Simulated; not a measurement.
# CHAl (singlet): wB97M-V, B2PLYP, RKS PBE0 over a scan of the scale of all distances, 6-31G, part 2 of 3

Gaussian basis; 6-31G, all electrons in the functionals, frozen cores in the correlation of double hybrids and RPA. The steps go on from the part before.

## Step 8: wB97M-V, 1.978

in.yaml reads:

```yaml
crystal:
  periodic: [false, false, false]
  atoms:
    - {symbol: Al, position_ang: [0.000000, 0.066623, 1.228433]}
    - {symbol: C, position_ang: [0.000000, -0.247068, -2.418360]}
    - {symbol: H, position_ang: [0.000000, 1.160666, -4.066530]}
basis:
  gaussian: {orbitals: 6-31G}
magnetization: {spin_polarized: true, initial_magnetization: 0}
hamiltonian: {xc: {name: wB97M-V}}
output: {orbitals: {seedname: orbitals}}
```

Started as:

```
dft run in.yaml --threads 1 --pin off --events-out ev --progress --plain --max-ram 2393MiB
```

The log of the run:

```text
Functional definition: wB97M-V
  name "wB97M-V"
  cite "Mardirossian & Head-Gordon, J. Chem. Phys. 144, 214110 (2016) doi:10.1063/1.4952647"
  cite "Becke, J. Chem. Phys. 107, 8554 (1997) doi:10.1063/1.475007"
  cite "Vydrov & Van Voorhis, J. Chem. Phys. 133, 244103 (2010) doi:10.1063/1.3521275"
  # Of w^i u^j: cxij and so on, Table III.
  parameter omega = 0.3/bohr
  parameter cx = 0.15
  parameter cx01 = 1.007
  parameter cx10 = 0.259
  parameter css00 = 0.443
  parameter css04 = -1.437
  parameter css10 = -4.535
  parameter css20 = -3.390
  parameter css43 = 4.278
  parameter cos00 = 1.000
  parameter cos10 = 1.358
  parameter cos20 = 2.924
  parameter cos21 = -8.812
  parameter cos60 = -1.390
  parameter cos61 = 9.142
  parameter b = 6.0
  parameter c = 0.01
  gx(w, u) = 1 - cx + cx01*u + cx10*w
  gss(w, u) = css00 + css04*u^4 + css10*w + css20*w^2 + css43*w^4*u^3
  gos(w, u) = cos00 + cos10*w + (cos20 + cos21*u)*w^2 + (cos60 + cos61*u)*w^6
  exchange = spin_sum(e_x_unif_sr(omega)*gx(b97_w, b97_u_x)) + cx*exact_x_sr(omega) + exact_x_lr(omega)
  correlation = spin_sum(e_c_pw_mod_same_spin*gss(b97_w, b97_u_same))
      + integral(e_c_pw_mod_opposite_spin*gos(b97_w_opposite, b97_u_opposite)) + vv10(b, c)
297 factors; integrals over basis functions are off by at most 1.8e-4 eV
121 factors; integrals over basis functions are off by at most 1.9e-5 eV
mean field evaluation 1: about -7634.9955 eV, gradient 9.1e0 eV
mean field evaluation 2: about -7632.0109 eV, gradient 2.1e1 eV
mean field evaluation 4: about -7636.7362 eV, gradient 1.0e0 eV
mean field evaluation 8: about -7636.7621 eV, gradient 1.7e-1 eV
mean field evaluation 16: about -7636.7648 eV, gradient 7.1e-3 eV
mean field evaluation 32: about -7636.8403 eV, gradient 6.4e-1 eV
mean field evaluation 64: about -7637.0394 eV, gradient 9.9e-1 eV
mean field evaluation 96: about -7637.6876 eV, gradient 2.2e-1 eV
mean field evaluation 128: about -7637.6962 eV, gradient 2.7e-6 eV
mean field evaluation 160: about -7632.0328 eV, gradient 9.7e0 eV
mean field -7637.69621071 eV, -280.6801587273 hartree, gradient 4.7e-6 eV, S^2 1.500322; 11 other end points of the search recorded, 0 dependent functions left out
reference -7637.69624696 eV, -280.6801600593 hartree; 10, 10 occupied and 14, 14 virtual orbitals, 297 factors
Total energy: -7637.69624696 eV, -280.6801600593 hartree
```

Run time: 32 s. Hardware: 1 thread of Arm Neoverse V1, shared host.

From the report: ⟨S²⟩ of the determinant 1.500 (pure singlet: 0.00). The determinant is far from a pure spin state, so its energy mixes those of several spin states (harmless only where they are near-degenerate, as at dissociation).

From 1.000: +551.1 kJ/mol.

## Step 9: wB97M-V, 2.356

in.yaml reads:

```yaml
crystal:
  periodic: [false, false, false]
  atoms:
    - {symbol: Al, position_ang: [0.000000, 0.079354, 1.463189]}
    - {symbol: C, position_ang: [0.000000, -0.294284, -2.880514]}
    - {symbol: H, position_ang: [0.000000, 1.382472, -4.843653]}
basis:
  gaussian: {orbitals: 6-31G}
magnetization: {spin_polarized: true, initial_magnetization: 0}
hamiltonian: {xc: {name: wB97M-V}}
output: {forces: true, orbitals: {seedname: orbitals}}
```

The command is unchanged.

The log of the run:

```text
Functional definition: wB97M-V
  name "wB97M-V"
  cite "Mardirossian & Head-Gordon, J. Chem. Phys. 144, 214110 (2016) doi:10.1063/1.4952647"
  cite "Becke, J. Chem. Phys. 107, 8554 (1997) doi:10.1063/1.475007"
  cite "Vydrov & Van Voorhis, J. Chem. Phys. 133, 244103 (2010) doi:10.1063/1.3521275"
  # Of w^i u^j: cxij and so on, Table III.
  parameter omega = 0.3/bohr
  parameter cx = 0.15
  parameter cx01 = 1.007
  parameter cx10 = 0.259
  parameter css00 = 0.443
  parameter css04 = -1.437
  parameter css10 = -4.535
  parameter css20 = -3.390
  parameter css43 = 4.278
  parameter cos00 = 1.000
  parameter cos10 = 1.358
  parameter cos20 = 2.924
  parameter cos21 = -8.812
  parameter cos60 = -1.390
  parameter cos61 = 9.142
  parameter b = 6.0
  parameter c = 0.01
  gx(w, u) = 1 - cx + cx01*u + cx10*w
  gss(w, u) = css00 + css04*u^4 + css10*w + css20*w^2 + css43*w^4*u^3
  gos(w, u) = cos00 + cos10*w + (cos20 + cos21*u)*w^2 + (cos60 + cos61*u)*w^6
  exchange = spin_sum(e_x_unif_sr(omega)*gx(b97_w, b97_u_x)) + cx*exact_x_sr(omega) + exact_x_lr(omega)
  correlation = spin_sum(e_c_pw_mod_same_spin*gss(b97_w, b97_u_same))
      + integral(e_c_pw_mod_opposite_spin*gos(b97_w_opposite, b97_u_opposite)) + vv10(b, c)
297 factors; integrals over basis functions are off by at most 2.1e-4 eV
121 factors; integrals over basis functions are off by at most 2.7e-5 eV
mean field evaluation 1: about -7632.9262 eV, gradient 8.3e0 eV
mean field evaluation 2: about -7596.2348 eV, gradient 4.4e1 eV
mean field evaluation 4: about -7634.7563 eV, gradient 2.5e0 eV
mean field evaluation 8: about -7634.9195 eV, gradient 3.6e-1 eV
mean field evaluation 16: about -7634.9327 eV, gradient 1.6e-2 eV
mean field evaluation 32: about -7635.1770 eV, gradient 1.6e0 eV
mean field evaluation 64: about -7637.1410 eV, gradient 3.4e-2 eV
mean field evaluation 96: about -7636.4377 eV, gradient 8.5e-1 eV
mean field evaluation 128: about -7637.1151 eV, gradient 3.7e-1 eV
mean field evaluation 160: about -7637.1329 eV, gradient 2.7e-1 eV
mean field evaluation 192: about -7636.4789 eV, gradient 7.5e-2 eV
mean field evaluation 224: about -7637.1377 eV, gradient 1.3e-1 eV
mean field -7637.14132210 eV, -280.6597669467 hartree, gradient 1.6e-9 eV, S^2 1.849286; 12 other end points of the search recorded, 0 dependent functions left out
the calculation of the forces begins
reference -7637.14136037 eV, -280.6597683533 hartree; 10, 10 occupied and 14, 14 virtual orbitals, 297 factors
Total energy: -7637.14136037 eV, -280.6597683533 hartree
Atom 0 at     0.000000     0.079354     1.463189 Å, force     0.000000    -0.006484    -0.140277 eV/Å
Atom 1 at     0.000000    -0.294284    -2.880514 Å, force    -0.000000     0.294479    -0.211369 eV/Å
Atom 2 at     0.000000     1.382472    -4.843653 Å, force    -0.000000    -0.287996     0.351647 eV/Å
Dipole moment:     0.000000    -0.027781     0.192720 e Å
```

Wall time 1.7 min (1 thread of Arm Neoverse V1, shared host).

From the report: ⟨S²⟩ of the determinant 1.849 (pure singlet: 0.00). The determinant is far from a pure spin state, so its energy mixes those of several spin states (harmless only where they are near-degenerate, as at dissociation).

From 1.000: +604.7 kJ/mol.

## Step 10: B2PLYP, 0.873

in.yaml reads:

```yaml
crystal:
  periodic: [false, false, false]
  atoms:
    - {symbol: Al, position_ang: [0.000000, 0.029404, 0.542175]}
    - {symbol: C, position_ang: [0.000000, -0.109045, -1.067355]}
    - {symbol: H, position_ang: [0.000000, 0.512266, -1.794783]}
basis:
  gaussian: {orbitals: 6-31G}
magnetization: {spin_polarized: true, initial_magnetization: 0}
hamiltonian: {xc: {name: B2PLYP}}
correlation: {electrons: outside_noble_gas}
```

The command is unchanged.

The log of the run (excerpt; [...] marks lines left out):

```text
Functional definition: B2PLYP
  name "B2PLYP"
  cite "Grimme, J. Chem. Phys. 124, 034108 (2006) doi:10.1063/1.2148954"
  cite "Becke, Phys. Rev. A 38, 3098 (1988) doi:10.1103/PhysRevA.38.3098"
  cite "Lee, Yang & Parr, Phys. Rev. B 37, 785 (1988) doi:10.1103/PhysRevB.37.785"
[...]
299 factors; integrals over basis functions are off by at most 2.5e-4 eV
[...]
mean field -7636.96364639 eV, -280.6532374850 hartree, gradient 3.5e-8 eV, S^2 1.047860; 13 other end points of the search recorded, 0 dependent functions left out
6 core orbitals not correlated: weight in the atoms' cores, before any rotation towards them, 1.000 or more for the frozen orbitals, at most 0.000 for the correlated occupied ones
reference -7636.96375480 eV, -280.6532414689 hartree; 4, 4 occupied and 14, 14 virtual orbitals, 299 factors
second order -3.09221197 eV of doubles, -0.00000000 eV of singles
Total energy: -7637.79865203 eV, -280.6839233763 hartree
```

Run time: 7.5 s. Hardware: 1 thread of Arm Neoverse V1, shared host.

From the report: ⟨S²⟩ of the determinant 1.048 (pure singlet: 0.00). The determinant is far from a pure spin state, so its energy mixes those of several spin states (harmless only where they are near-degenerate, as at dissociation).

## Step 11: B2PLYP, 1.000

in.yaml reads:

```yaml
crystal:
  periodic: [false, false, false]
  atoms:
    - {symbol: Al, position_ang: [0.000000, 0.033682, 0.621048]}
    - {symbol: C, position_ang: [0.000000, -0.124908, -1.222629]}
    - {symbol: H, position_ang: [0.000000, 0.586788, -2.055880]}
basis:
  gaussian: {orbitals: 6-31G}
magnetization: {spin_polarized: true, initial_magnetization: 0}
hamiltonian: {xc: {name: B2PLYP}}
correlation: {electrons: outside_noble_gas}
```

Same command.

The log of the run (excerpt; [...] marks lines left out):

```text
Functional definition: B2PLYP
  name "B2PLYP"
  cite "Grimme, J. Chem. Phys. 124, 034108 (2006) doi:10.1063/1.2148954"
  cite "Becke, Phys. Rev. A 38, 3098 (1988) doi:10.1103/PhysRevA.38.3098"
  cite "Lee, Yang & Parr, Phys. Rev. B 37, 785 (1988) doi:10.1103/PhysRevB.37.785"
[...]
297 factors; integrals over basis functions are off by at most 2.7e-4 eV
[...]
mean field -7638.68849063 eV, -280.7166243415 hartree, gradient 2.2e-8 eV, S^2 1.067782; 13 other end points of the search recorded, 0 dependent functions left out
6 core orbitals not correlated: weight in the atoms' cores, before any rotation towards them, 1.000 or more for the frozen orbitals, at most 0.000 for the correlated occupied ones
reference -7638.68860041 eV, -280.7166283759 hartree; 4, 4 occupied and 14, 14 virtual orbitals, 297 factors
second order -2.93654750 eV of doubles, -0.00000000 eV of singles
Total energy: -7639.48146823 eV, -280.7457657311 hartree
```

It took 8 s on 1 thread of Arm Neoverse V1, shared host.

From the report: ⟨S²⟩ of the determinant 1.068 (pure singlet: 0.00). The determinant is far from a pure spin state, so its energy mixes those of several spin states (harmless only where they are near-degenerate, as at dissociation).

## Step 12: B2PLYP, 1.127

in.yaml reads:

```yaml
crystal:
  periodic: [false, false, false]
  atoms:
    - {symbol: Al, position_ang: [0.000000, 0.037959, 0.699921]}
    - {symbol: C, position_ang: [0.000000, -0.140772, -1.377903]}
    - {symbol: H, position_ang: [0.000000, 0.661310, -2.316977]}
basis:
  gaussian: {orbitals: 6-31G}
magnetization: {spin_polarized: true, initial_magnetization: 0}
hamiltonian: {xc: {name: B2PLYP}}
correlation: {electrons: outside_noble_gas}
```

The command is unchanged.

The log of the run (excerpt; [...] marks lines left out):

```text
Functional definition: B2PLYP
  name "B2PLYP"
  cite "Grimme, J. Chem. Phys. 124, 034108 (2006) doi:10.1063/1.2148954"
  cite "Becke, Phys. Rev. A 38, 3098 (1988) doi:10.1103/PhysRevA.38.3098"
  cite "Lee, Yang & Parr, Phys. Rev. B 37, 785 (1988) doi:10.1103/PhysRevB.37.785"
[...]
297 factors; integrals over basis functions are off by at most 2.9e-4 eV
[...]
mean field -7638.52386332 eV, -280.7105743995 hartree, gradient 8.4e-8 eV, S^2 1.043090; 13 other end points of the search recorded, 0 dependent functions left out
6 core orbitals not correlated: weight in the atoms' cores, before any rotation towards them, 1.000 or more for the frozen orbitals, at most 0.000 for the correlated occupied ones
reference -7638.52397785 eV, -280.7105786086 hartree; 4, 4 occupied and 14, 14 virtual orbitals, 297 factors
second order -3.05544529 eV of doubles, -0.00000000 eV of singles
Total energy: -7639.34894808 eV, -280.7408957053 hartree
```

It took 6.5 s on 1 thread of Arm Neoverse V1, shared host.

From the report: ⟨S²⟩ of the determinant 1.043 (pure singlet: 0.00). The determinant is far from a pure spin state, so its energy mixes those of several spin states (harmless only where they are near-degenerate, as at dissociation).

From 1.000: +12.8 kJ/mol.

## Step 13: B2PLYP, 1.283

in.yaml reads:

```yaml
crystal:
  periodic: [false, false, false]
  atoms:
    - {symbol: Al, position_ang: [0.000000, 0.043214, 0.796805]}
    - {symbol: C, position_ang: [0.000000, -0.160257, -1.568633]}
    - {symbol: H, position_ang: [0.000000, 0.752849, -2.637694]}
basis:
  gaussian: {orbitals: 6-31G}
magnetization: {spin_polarized: true, initial_magnetization: 0}
hamiltonian: {xc: {name: B2PLYP}}
correlation: {electrons: outside_noble_gas}
```

Same command.

The log of the run (excerpt; [...] marks lines left out):

```text
Functional definition: B2PLYP
  name "B2PLYP"
  cite "Grimme, J. Chem. Phys. 124, 034108 (2006) doi:10.1063/1.2148954"
  cite "Becke, Phys. Rev. A 38, 3098 (1988) doi:10.1103/PhysRevA.38.3098"
  cite "Lee, Yang & Parr, Phys. Rev. B 37, 785 (1988) doi:10.1103/PhysRevB.37.785"
[...]
297 factors; integrals over basis functions are off by at most 3.0e-4 eV
[...]
mean field -7637.38350153 eV, -280.6686668767 hartree, gradient 4.7e-6 eV, S^2 1.015427; 11 other end points of the search recorded, 0 dependent functions left out
6 core orbitals not correlated: weight in the atoms' cores, before any rotation towards them, 1.000 or more for the frozen orbitals, at most 0.000 for the correlated occupied ones
reference -7637.38362368 eV, -280.6686713656 hartree; 4, 4 occupied and 14, 14 virtual orbitals, 297 factors
second order -3.29702342 eV of doubles, -0.00000000 eV of singles
Total energy: -7638.27382000 eV, -280.7013854770 hartree
```

Wall time 5.5 s (1 thread of Arm Neoverse V1, shared host).

From the report: ⟨S²⟩ of the determinant 1.015 (pure singlet: 0.00). The determinant is far from a pure spin state, so its energy mixes those of several spin states (harmless only where they are near-degenerate, as at dissociation).

From 1.000: +116.5 kJ/mol.

## Step 14: B2PLYP, 1.511

in.yaml reads:

```yaml
crystal:
  periodic: [false, false, false]
  atoms:
    - {symbol: Al, position_ang: [0.000000, 0.050893, 0.938404]}
    - {symbol: C, position_ang: [0.000000, -0.188736, -1.847392]}
    - {symbol: H, position_ang: [0.000000, 0.886636, -3.106435]}
basis:
  gaussian: {orbitals: 6-31G}
magnetization: {spin_polarized: true, initial_magnetization: 0}
hamiltonian: {xc: {name: B2PLYP}}
correlation: {electrons: outside_noble_gas}
```

Same command.

The log of the run (excerpt; [...] marks lines left out):

```text
Functional definition: B2PLYP
  name "B2PLYP"
  cite "Grimme, J. Chem. Phys. 124, 034108 (2006) doi:10.1063/1.2148954"
  cite "Becke, Phys. Rev. A 38, 3098 (1988) doi:10.1103/PhysRevA.38.3098"
  cite "Lee, Yang & Parr, Phys. Rev. B 37, 785 (1988) doi:10.1103/PhysRevB.37.785"
[...]
297 factors; integrals over basis functions are off by at most 2.6e-4 eV
[...]
mean field -7635.41991169 eV, -280.5965062813 hartree, gradient 2.1e-6 eV, S^2 1.007580; 14 other end points of the search recorded, 0 dependent functions left out
6 core orbitals not correlated: weight in the atoms' cores, before any rotation towards them, 1.000 or more for the frozen orbitals, at most 0.000 for the correlated occupied ones
reference -7635.42004316 eV, -280.5965111125 hartree; 4, 4 occupied and 14, 14 virtual orbitals, 297 factors
second order -3.62392754 eV of doubles, -0.00000000 eV of singles
Total energy: -7636.39850360 eV, -280.6324688703 hartree
```

Wall time 6.5 s (1 thread of Arm Neoverse V1, shared host).

From the report: ⟨S²⟩ of the determinant 1.008 (pure singlet: 0.00). The determinant is far from a pure spin state, so its energy mixes those of several spin states (harmless only where they are near-degenerate, as at dissociation).

From 1.000: +297.5 kJ/mol.

## Step 15: B2PLYP, 1.754

in.yaml reads:

```yaml
crystal:
  periodic: [false, false, false]
  atoms:
    - {symbol: Al, position_ang: [0.000000, 0.059078, 1.089318]}
    - {symbol: C, position_ang: [0.000000, -0.219089, -2.144491]}
    - {symbol: H, position_ang: [0.000000, 1.029226, -3.606013]}
basis:
  gaussian: {orbitals: 6-31G}
magnetization: {spin_polarized: true, initial_magnetization: 0}
hamiltonian: {xc: {name: B2PLYP}}
correlation: {electrons: outside_noble_gas}
```

The command is unchanged.

The log of the run (excerpt; [...] marks lines left out):

```text
Functional definition: B2PLYP
  name "B2PLYP"
  cite "Grimme, J. Chem. Phys. 124, 034108 (2006) doi:10.1063/1.2148954"
  cite "Becke, Phys. Rev. A 38, 3098 (1988) doi:10.1103/PhysRevA.38.3098"
  cite "Lee, Yang & Parr, Phys. Rev. B 37, 785 (1988) doi:10.1103/PhysRevB.37.785"
[...]
297 factors; integrals over basis functions are off by at most 1.8e-4 eV
[...]
mean field -7633.98978974 eV, -280.5439502687 hartree, gradient 1.7e-6 eV, S^2 1.379119; 17 other end points of the search recorded, 0 dependent functions left out
6 core orbitals not correlated: weight in the atoms' cores, before any rotation towards them, 1.000 or more for the frozen orbitals, at most 0.000 for the correlated occupied ones
reference -7633.98992607 eV, -280.5439552788 hartree; 4, 4 occupied and 14, 14 virtual orbitals, 297 factors
second order -2.60463654 eV of doubles, -0.00000000 eV of singles
Total energy: -7634.69317793 eV, -280.5697993082 hartree
```

Run time: 8 s. Hardware: 1 thread of Arm Neoverse V1, shared host.

From the report: ⟨S²⟩ of the determinant 1.379 (pure singlet: 0.00). The determinant is far from a pure spin state, so its energy mixes those of several spin states (harmless only where they are near-degenerate, as at dissociation).

From 1.000: +462.0 kJ/mol.

(Continued in part 3 of 3.)
